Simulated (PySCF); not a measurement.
# CHNO (isocyanic acid) at CISD/MINAO (max memory mb 1860)

Aim: the vertical singlet–triplet gap of CHNO (isocyanic acid) at CISD/MINAO (max memory mb 1860), from 2 runs. 

Program for the calculation: PySCF 2.14.0.

**Experimental background.**

Double ionization of gaseous HNCO, studied in an effusive jet by photoelectron–photoelectron coincidence at a photon energy of 40.8 eV, sets in at 32.2 ± 0.2 eV and peaks at 32.8 ± 0.3 eV [1]. The peak is reported as the vertical energy, and is therefore the figure to set beside a calculation at the neutral geometry. With the help of a calculation, the band is assigned to the ³A″ ground state of HNCO²⁺, formed by removing one electron each from the 2a″ and 9a′ orbitals [1]. The vertical triple ionization energy is 65 ± 1 eV, derived from spectral onsets in multi-electron coincidence measurements involving C 1s hole and core–valence states [1].

Infrared bands of the monomer isolated in solid argon at 10 K lie at 3511.5 cm⁻¹ (N–H stretch, in a region containing a Fermi resonance doublet), 770.0 cm⁻¹ (HNC bend) and 573.5 cm⁻¹ (NCO bend) [4]. The antisymmetric NCO stretch is at 2259.0 cm⁻¹ [3][4]. For the N–H stretch, anharmonicity places the observed fundamental well below the harmonic frequency, and the argon matrix lowers it by roughly a further 30 cm⁻¹ from the gas-phase position.

A pure HNCO multilayer on gold at 17 K, examined by reflection–absorption infrared spectroscopy, absorbs at 2240 cm⁻¹ (N=C=O asymmetric stretch) and at 3231, 3362 and 3554 cm⁻¹, all three assigned to N–H stretching [2]. These bands belong to the molecular solid and not to the free molecule; hydrogen bonding probably accounts for the two lower N–H positions. The 3554 cm⁻¹ band lies above that of the argon-isolated monomer, which is unusual for a hydrogen-bonded N–H stretch and makes its assignment doubtful.

Sources

[1] "Double and triple ionization of isocyanic acid" (2019, arXiv:1908.11441)
[2] "Hydrogenation at low temperatures does not always lead to saturation: the case of HNCO" (2015, arXiv:1502.03282)
[3] "Structure and IR Spectroscopic Properties of HNCO Complexes with SO2 Isolated in Solid Argon" (2021, doi:10.3390/molecules26216441)
[4] "Experimental FTIR-MI and Theoretical Studies of Isocyanic Acid Aggregates" (2023, doi:10.3390/molecules28031430)

The runs below aren't set against these values.

### 1 Starting point

CHNO: 4 atoms, total charge 0, spin state singlet. As SMILES, `N=C=O`. Geometry: relaxed at PBE0-D4/def2-TZVP.

Bond lengths: N1–C2 1.208 Å, C2–O3 1.161 Å, N1–H4 1.004 Å. Angles: N1–C2–O3 173.0°, C2–N1–H4 125.4°.

### 2 Energy and gradient at CISD/MINAO (max memory mb 1860)

calc.py

```python
from pyscf import gto, ci

system = gto.Mole()
system.atom = '''
N    0.505000  -0.390800  -0.422600
C   -0.462300   0.160800   0.046400
O   -1.461800   0.645200   0.383400
H    1.419000  -0.415200  -0.007200
'''
system.spin = 0
system.verbose = 3
system.basis = 'minao'
system.symmetry = True
system.max_memory = 1860
system.charge = 0
system.build()

calc0 = system.RHF()
calc0.kernel()

cisd = ci.CISD(calc0, frozen=3)
cisd.kernel()
e_tot = cisd.e_tot
print(f'total energy: {e_tot:.8f} hartree')
grad = cisd.nuc_grad_method().kernel()
calc0.analyze()
```

The run is started by

```bash
OMP_NUM_THREADS=1 python calc.py
```

Standard output:

```text
converged SCF energy = -167.43229003021
E(RCISD) = -167.6086874984374  E_corr = -0.1763974682271443
total energy: -167.60868750 hartree
<class 'pyscf.grad.cisd.Gradients'> does not have attributes  state
--------- RCISD gradients for state 0 ----------
         x                y                z
0 N    -0.0629717094     0.0801434044     0.1069865254
1 C    -0.0934959227     0.0332281552     0.0106476209
2 O     0.2510704232    -0.1203166061    -0.0822799791
3 H    -0.0946027911     0.0069450465    -0.0353541672
----------------------------------------------
**** MO energy ****
MO #1   energy= -20.7023966137847  occ= 2
MO #2   energy= -15.7066284804644  occ= 2
MO #3   energy= -11.7120365445527  occ= 2
MO #4   energy= -1.55787601983169  occ= 2
MO #5   energy= -1.33639146627673  occ= 2
MO #6   energy= -0.855853764352783 occ= 2
MO #7   energy= -0.75066484624708  occ= 2
MO #8   energy= -0.729454022137867 occ= 2
MO #9   energy= -0.713277102556114 occ= 2
MO #10  energy= -0.520102949353787 occ= 2
MO #11  energy= -0.502929472576238 occ= 2
MO #12  energy= 0.11204800689134   occ= 0
MO #13  energy= 0.164500008635511  occ= 0
MO #14  energy= 0.342403342237883  occ= 0
MO #15  energy= 0.542290918629686  occ= 0
MO #16  energy= 1.11192082413488   occ= 0
 ** Mulliken atomic charges  **
charge of    0N =     -0.42579
charge of    1C =      0.41209
charge of    2O =     -0.27455
charge of    3H =      0.28825
Dipole moment(X, Y, Z, Debye):  2.43046, -0.20934,  0.85455
```

It took 1.2 s on 1 thread of Intel Xeon Platinum 8488C (Sapphire Rapids), shared host; peak memory 0.12 GiB.

### 3 The triplet at the same level

input.py

```python
import pyscf.grad
from pyscf import gto, ci

molecule = gto.M(
    atom='N 0.505000 -0.390800 -0.422600; C -0.462300 0.160800 0.046400; O -1.461800 0.645200 0.383400; H 1.419000 -0.415200 -0.007200',
    max_memory=1860,
    spin=2,
    verbose=3,
    charge=0,
    symmetry=True,
    basis='minao',
)

hf = molecule.UHF()
hf.kernel()
if not hf.converged:
    hf = hf.newton().run(hf.mo_coeff, hf.mo_occ)

cisd = ci.CISD(hf, frozen=3)
cisd.kernel()
energy = cisd.e_tot
print(f'total energy: {energy:.8f} hartree')
grad = cisd.Gradients().kernel()
dip = hf.dip_moment()
pop, q = hf.mulliken_pop()
```

The run is started by

```bash
OMP_NUM_THREADS=1 python input.py
```

Standard output:

```text
WARN: HOMO 0.0993728385424562 >= LUMO -0.359980653527177

converged SCF energy = -167.265949286964  <S^2> = 2.1358199  2S+1 = 3.0892199
E(UCISD) = -167.3941764842626  E_corr = -0.1282271972986623
total energy: -167.39417648 hartree
<class 'pyscf.grad.ucisd.Gradients'> does not have attributes  state
--------- UCISD gradients for state 0 ----------
         x                y                z
0 N    -0.1494324524     0.1697884026     0.2186161456
1 C    -0.1096638487     0.0130508975    -0.0322701972
2 O     0.3799177755    -0.1790447185    -0.1193063973
3 H    -0.1208214744    -0.0037945816    -0.0670395511
----------------------------------------------
Dipole moment(X, Y, Z, Debye):  2.19419, -0.21411,  0.72814
 ** Mulliken pop       alpha | beta **
pop of  0 N 1s        1.00030 | 1.00010
pop of  0 N 2s        0.83563 | 0.75829
pop of  0 N 2px       0.60514 | 0.56620
pop of  0 N 2py       0.84052 | 0.29633
pop of  0 N 2pz       0.86540 | 0.64111
pop of  1 C 1s        1.00009 | 0.99992
pop of  1 C 2s        0.37109 | 0.37570
pop of  1 C 2px       0.49792 | 0.39710
pop of  1 C 2py       0.35557 | 0.57040
pop of  1 C 2pz       0.73729 | 0.39871
pop of  2 O 1s        1.00024 | 1.00012
pop of  2 O 2s        0.93834 | 0.90102
pop of  2 O 2px       0.80224 | 0.72926
pop of  2 O 2py       0.87215 | 0.38982
pop of  2 O 2pz       0.94587 | 0.67217
pop of  3 H 1s        0.33217 | 0.30375
In total            12.00000 | 10.00000
 ** Mulliken atomic charges   ( Nelec_alpha | Nelec_beta ) **
charge of  0N =     -0.40902  (     4.14700      3.26202 )
charge of  1C =      0.29619  (     2.96197      2.74183 )
charge of  2O =     -0.25125  (     4.55885      3.69240 )
charge of  3H =      0.36407  (     0.33217      0.30375 )
```

It took 1.4 s on 1 thread of Intel Xeon Platinum 8488C (Sapphire Rapids), shared host; peak memory 0.12 GiB.

### 4 Summary of results

Level: CISD/MINAO (max memory mb 1860), 3 core orbitals frozen.

```
                                                           quantity          value
                                              singlet: total energy  -167.60869 Eh
                      singlet: dipole moment (Hartree–Fock density)         2.58 D
                       singlet: HOMO energy (Hartree–Fock orbitals)      -13.69 eV
                       singlet: LUMO energy (Hartree–Fock orbitals)        3.05 eV
                     singlet: HOMO–LUMO gap (Hartree–Fock orbitals)       16.73 eV
               singlet: correlation energy (3 core orbitals frozen)     -176.4 mEh
                                  singlet: largest force on an atom    14.929 eV/Å
                                              triplet: total energy  -167.39418 Eh
                      triplet: dipole moment (Hartree–Fock density)         2.32 D
triplet: HOMO energy (Hartree–Fock orbitals) (highest over α and β)       -8.19 eV
 triplet: LUMO energy (Hartree–Fock orbitals) (lowest over α and β)       -0.57 eV
               triplet: correlation energy (3 core orbitals frozen)     -128.2 mEh
                                                      triplet: ⟨S²⟩          2.136
                                  triplet: largest force on an atom    22.451 eV/Å
                   vertical energy of the triplet above the singlet       5.837 eV
```

**Reading.** At this shape the triplet lies 5.84 eV (563 kJ/mol) above the singlet. The largest force (singlet) is 14.93 eV/Å: the shape isn't a stationary point for this species at this level. ⟨S²⟩ (triplet) is 2.14 where a pure triplet has 2.00: the reference is spin-contaminated.
